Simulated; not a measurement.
**BSiHO (singlet): one geometry, many settings**

Aim: run BSiHO (singlet) at one geometry under a spread of methods and options, and see what each costs and gives.

The runs use an electronic-structure code, Gaussian basis; the settings change from run to run.

14 further runs of the same task are left out: 6 that didn't finish, 8 set aside as unsound or not needed. Runs told in other sessions of the task aren't counted.

### 1 The system

The geometry is a PBE0/def2-TZVP stationary point (not a proven minimum).

4 atoms, charge 0, spin multiplicity 1.

Atoms are counted from 1 here; the program's logs count them from 0.

Bond lengths: O1–B2 1.205 Å, B2–Si3 2.031 Å, Si3–H4 1.522 Å. Angles: O1–B2–Si3 175.7°, B2–Si3–H4 89.5°.

### 2 BCCD on RHF/cc-pVDZ

Contents of in.yaml:

```yaml
crystal:
  periodic: [false, false, false]
  atoms:
    - {symbol: O, position_ang: [0.000000, 0.023096, 1.916557]}
    - {symbol: B, position_ang: [0.000000, 0.040635, 0.711413]}
    - {symbol: Si, position_ang: [0.000000, -0.080455, -1.315687]}
    - {symbol: H, position_ang: [0.000000, 1.439380, -1.392054]}
basis:
  gaussian: {orbitals: cc-pVDZ}
magnetization: {spin_polarized: false}
correlation: {method: bccd, electrons: valence}
scf: {lower_state_search: full}
```

Run with:

```sh
$ dft run in.yaml --threads 1 --pin off --events-out ev --progress --plain --max-ram 2393MiB
```

The program printed:

```text
Functional definition: HF
  name "HF"
  cite "Fock, Z. Phys. 61, 126 (1930) doi:10.1007/BF01340294"
  parent pbe
  exchange = exact_x
  correlation = 0
488 factors; integrals over basis functions are off by at most 1.2e-3 eV
mean field evaluation 1: about -10582.2363 eV, gradient 4.2e1 eV
mean field evaluation 2: about -10582.2393 eV, gradient 4.2e1 eV
mean field evaluation 4: about -10586.5636 eV, gradient 2.9e0 eV
mean field evaluation 8: about -10586.6172 eV, gradient 1.9e-4 eV
mean field evaluation 16: about -10586.6132 eV, gradient 1.8e-1 eV
mean field -10586.61718106 eV, -389.0510055373 hartree, gradient 1.4e-6 eV, S^2 0.000000; 0 other end points of the search recorded, 0 dependent functions left out; unrestricted orbitals would lower it
7 core orbitals not correlated: weight in the atoms' cores, before any rotation towards them, 1.000 or more for the frozen orbitals, at most 0.000 for the correlated occupied ones
reference -10586.61718106 eV, -389.0510055373 hartree; 7, 7 occupied and 37, 37 virtual orbitals, 488 factors
second order -9.23188923 eV of doubles, -0.00000000 eV of singles
cycle   1  -9.35134566 eV  change   -1.2e-1 eV  update   1.2e-1
cycle   2  -9.72459829 eV  change   -3.7e-1 eV  update   5.5e-2
cycle   3  -9.88609258 eV  change   -1.6e-1 eV  update   3.0e-2
cycle   4  -9.87777068 eV  change    8.3e-3 eV  update   8.9e-3
cycle   5  -9.87651945 eV  change    1.3e-3 eV  update   3.6e-3
cycle   6  -9.87837683 eV  change   -1.9e-3 eV  update   1.2e-3
cycle   7  -9.87861161 eV  change   -2.3e-4 eV  update   6.6e-4
cycle   8  -9.87818381 eV  change    4.3e-4 eV  update   2.2e-4
cycle   9  -9.87819797 eV  change   -1.4e-5 eV  update   7.9e-5
cycle  10  -9.87825632 eV  change   -5.8e-5 eV  update   3.0e-5
cycle  11  -9.87824235 eV  change    1.4e-5 eV  update   1.3e-5
Total energy: -10596.49542341 eV, -389.4140242478 hartree
```

Wall time 0.78 s (1 thread of Arm Neoverse V1, shared host).

From the report: correlation -9.8782 eV; largest double amplitude 0.10.

### 3 CCSDT(Q) on RHF/STO-3G

in.yaml, as its differences from that of step 2:

```diff
@@ -8,5 +8,6 @@
 basis:
-  gaussian: {orbitals: cc-pVDZ}
+  gaussian: {orbitals: STO-3G}
 magnetization: {spin_polarized: false}
-correlation: {method: bccd, electrons: valence}
-scf: {lower_state_search: full}
+correlation: {method: ccsdt_q, electrons: outside_noble_gas}
+scf: {lower_state_search: light}
+output: {forces: true}
```

The command is unchanged.

The program printed, shortened:

```text
Functional definition: HF
  name "HF"
  cite "Fock, Z. Phys. 61, 126 (1930) doi:10.1007/BF01340294"
  parent pbe
[...]
337 factors; integrals over basis functions are off by at most 4.2e-8 eV
[...]
mean field -10459.31986098 eV, -384.3729153096 hartree, gradient 2.9e-6 eV, S^2 0.000000; 0 other end points of the search recorded, 0 dependent functions left out; unrestricted orbitals would lower it
7 core orbitals not correlated: weight in the atoms' cores, before any rotation towards them, 1.000 or more for the frozen orbitals, at most 0.000 for the correlated occupied ones
reference -10459.31986098 eV, -384.3729153096 hartree; 7, 7 occupied and 6, 6 virtual orbitals, 337 factors
second order -4.14133662 eV of doubles, -0.00000000 eV of singles
cycle   1  -4.15783253 eV  change   -1.6e-2 eV  update   1.4e-1
[...]
cycle  16  -4.91823582 eV  change    1.9e-7 eV  update   1.5e-6
perturbative correction 0.02142841 eV, 0.0007874794 hartree
[...]
Total energy: -10464.21666840 eV, -384.5528696627 hartree
Atom 0 at     0.000000     0.023096     1.916557 Å, force     0.000000     0.027912     1.509323 eV/Å
Atom 1 at     0.000000     0.040635     0.711413 Å, force    -0.000000    -0.178580    -2.262513 eV/Å
Atom 2 at     0.000000    -0.080455    -1.315687 Å, force    -0.000000     0.721775     0.825890 eV/Å
Atom 3 at     0.000000     1.439380    -1.392054 Å, force    -0.000000    -0.571107    -0.072700 eV/Å
Dipole moment:     0.000000    -0.032448    -0.370311 e Å
```

It took 3.8 s on 1 thread of Arm Neoverse V1, shared host.

From the report: correlation -4.8968 eV; T1 0.018; largest double amplitude 0.11.

### 4 NEVPT4(SD)(10,5)/STO-3G

in.yaml, as its differences from that of step 3:

```diff
@@ -9,5 +9,3 @@
   gaussian: {orbitals: STO-3G}
-magnetization: {spin_polarized: false}
-correlation: {method: ccsdt_q, electrons: outside_noble_gas}
-scf: {lower_state_search: light}
-output: {forces: true}
+hamiltonian: {pseudopotentials: {relativity: none}}
+correlation: {method: fic_nevpt4_sd, electrons: valence, active_space: {window: {electrons: 10, orbitals: 5}}}
```

The command is unchanged.

The program printed:

```text
Functional definition: HF
  name "HF"
  cite "Fock, Z. Phys. 61, 126 (1930) doi:10.1007/BF01340294"
  parent pbe
  exchange = exact_x
  correlation = 0
244 factors; integrals over basis functions are off by at most 9.8e-5 eV
mean field evaluation 1: about -10455.0674 eV, gradient 3.4e1 eV
mean field evaluation 2: about -10455.0947 eV, gradient 3.4e1 eV
mean field evaluation 4: about -10459.2944 eV, gradient 2.1e0 eV
mean field evaluation 8: about -10459.3197 eV, gradient 6.9e-2 eV
mean field -10459.31973323 eV, -384.3729106147 hartree, gradient 1.1e-6 eV, S^2 0.000000; 0 other end points of the search recorded, 0 dependent functions left out; unrestricted orbitals would lower it
reference -10459.31973323 eV, -384.3729106147 hartree; 14, 14 occupied and 6, 6 virtual orbitals, 244 factors
state -10459.31973323 eV, -384.3729106147 hartree
state -10459.31973323 eV, -384.3729106147 hartree; corrected -10463.78827654 eV, -384.5371265522 hartree
WARN: 5 active orbitals are nearly empty or full. The corrections depend on them more than the energy does, and are more stable in an active space without them
Total energy: -10463.78827654 eV, -384.5371265522 hartree
```

Wall time 0.45 s (1 thread of Arm Neoverse V1, shared host).

From the report: 1 determinant; active occupations 2.00, 2.00, 2.00, 2.00, 2.00. The report marks this result as in doubt.

### 5 BCCD(T)/cc-pVDZ

Contents of in.yaml:

```yaml
crystal:
  periodic: [false, false, false]
  atoms:
    - {symbol: O, position_ang: [0.000000, 0.023096, 1.916557]}
    - {symbol: B, position_ang: [0.000000, 0.040635, 0.711413]}
    - {symbol: Si, position_ang: [0.000000, -0.080455, -1.315687]}
    - {symbol: H, position_ang: [0.000000, 1.439380, -1.392054]}
basis:
  gaussian: {orbitals: cc-pVDZ}
magnetization: {spin_polarized: false}
hamiltonian: {xc: {name: PBE}}
correlation: {method: bccd_t, electrons: outside_noble_gas, diis_vectors: 4}
accuracy: high
scf: {lower_state_search: full}
output: {forces: true}
```

Same command.

The program printed, shortened:

```text
Functional definition: PBE
  name "PBE"
  cite "Perdew, Burke & Ernzerhof, Phys. Rev. Lett. 77, 3865 (1996) doi:10.1103/PhysRevLett.77.3865"
  parent pbe
[...]
1037 factors; integrals over basis functions are off by at most 3.3e-9 eV
[...]
mean field -10609.18474557 eV, -389.8803482361 hartree, gradient 4.3e-8 eV, S^2 0.000000; 0 other end points of the search recorded, 0 dependent functions left out
7 core orbitals not correlated: weight in the atoms' cores, before any rotation towards them, 1.000 or more for the frozen orbitals, at most 0.000 for the correlated occupied ones
reference -10585.85431065 eV, -389.0229705667 hartree; 7, 7 occupied and 37, 37 virtual orbitals, 1037 factors
second order -9.98434607 eV of doubles, -0.53015869 eV of singles
cycle   1  -9.84029207 eV  change    6.4e-1 eV  update   1.6e-1
[...]
cycle  26  -10.53222906 eV  change  -1.1e-10 eV  update  6.2e-10
perturbative correction -0.40490049 eV, -0.0148798185 hartree
[...]
Total energy: -10596.79144020 eV, -389.4249026642 hartree
Atom 0 at     0.000000     0.023096     1.916557 Å, force     0.000000     0.014119     1.419963 eV/Å
Atom 1 at     0.000000     0.040635     0.711413 Å, force     0.000000    -0.066280    -1.016479 eV/Å
Atom 2 at     0.000000    -0.080455    -1.315687 Å, force     0.000000    -0.087028    -0.322354 eV/Å
Atom 3 at     0.000000     1.439380    -1.392054 Å, force     0.000000     0.139189    -0.081130 eV/Å
Dipole moment:    -0.000000     0.026838    -0.562990 e Å
```

Wall time 13 s (1 thread of Arm Neoverse V1, shared host); peak memory 0.25 GiB.

From the report: correlation -10.9371 eV; largest double amplitude 0.10.

### 6 CISD/cc-pVDZ

Contents of in.yaml:

```yaml
crystal:
  periodic: [false, false, false]
  atoms:
    - {symbol: O, position_ang: [0.000000, 0.023096, 1.916557]}
    - {symbol: B, position_ang: [0.000000, 0.040635, 0.711413]}
    - {symbol: Si, position_ang: [0.000000, -0.080455, -1.315687]}
    - {symbol: H, position_ang: [0.000000, 1.439380, -1.392054]}
basis:
  gaussian: {orbitals: cc-pVDZ}
correlation: {active_space: {ras: {orbitals: [14, 0, 37], electrons: 28, max_holes: 2, max_particles: 2}, fixed_orbitals: true}}
```

The command is unchanged.

The program printed:

```text
Functional definition: HF
  name "HF"
  cite "Fock, Z. Phys. 61, 126 (1930) doi:10.1007/BF01340294"
  parent pbe
  exchange = exact_x
  correlation = 0
488 factors; integrals over basis functions are off by at most 1.2e-3 eV
mean field evaluation 1: about -10582.2363 eV, gradient 4.2e1 eV
mean field evaluation 2: about -10582.2393 eV, gradient 4.2e1 eV
mean field evaluation 4: about -10586.5636 eV, gradient 2.9e0 eV
mean field evaluation 8: about -10586.6172 eV, gradient 1.9e-4 eV
mean field -10586.61718106 eV, -389.0510055373 hartree, gradient 1.4e-6 eV, S^2 0.000000; 0 other end points of the search recorded, 0 dependent functions left out
reference -10586.61718106 eV, -389.0510055373 hartree; 14, 14 occupied and 37, 37 virtual orbitals, 488 factors
state -10595.69669662 eV, -389.3846715796 hartree
Total energy: -10595.69669662 eV, -389.3846715796 hartree
```

It took 14 s on 1 thread of Arm Neoverse V1, shared host; peak memory 0.27 GiB.

From the report: 206,705 determinants.

### 7 The runs in one table

Where basis and cores are those of an earlier RCCSDT(Q)/cc-pVDZ run (-10596.9644 eV), and the records show the same count of frozen orbitals and kind of state, the miss against it is given; a blank cell means that this couldn't be shown. † marks a result that the program doubts.

```csv
level,correlated,functions,energy (eV),from RCCSDT(Q) (meV),time
BCCD on RHF/cc-pVDZ,valence,51,-10596.4954,469.0,0.78 s
CCSDT(Q) on RHF/STO-3G,outside noble gas,20,-10464.2167,,3.8 s
"NEVPT4(SD)(10,5)/STO-3G †",valence,20,-10463.7883,,0.45 s
BCCD(T)/cc-pVDZ (on PBE orbitals),outside noble gas,51,-10596.7914,173.0,13 s
CISD/cc-pVDZ,all,51,-10595.6967,,14 s
```

### 8 Results

| quantity | value |
| --- | --- |
| runs | 5 |
| quickest | NEVPT4(SD)(10,5)/STO-3G †, 0.45 s |
| slowest | CISD/cc-pVDZ, 14 s |

In words: Total energies in different bases, with other cores or another treatment of relativity can't be set against each other. CISD/cc-pVDZ took 30 times as long as NEVPT4(SD)(10,5)/STO-3G †; the jobs differ in more than the method. Among the correlated runs with a miss given, it spans +173 to +469 meV. Cores frozen from Kohn-Sham orbitals shift the total energy.
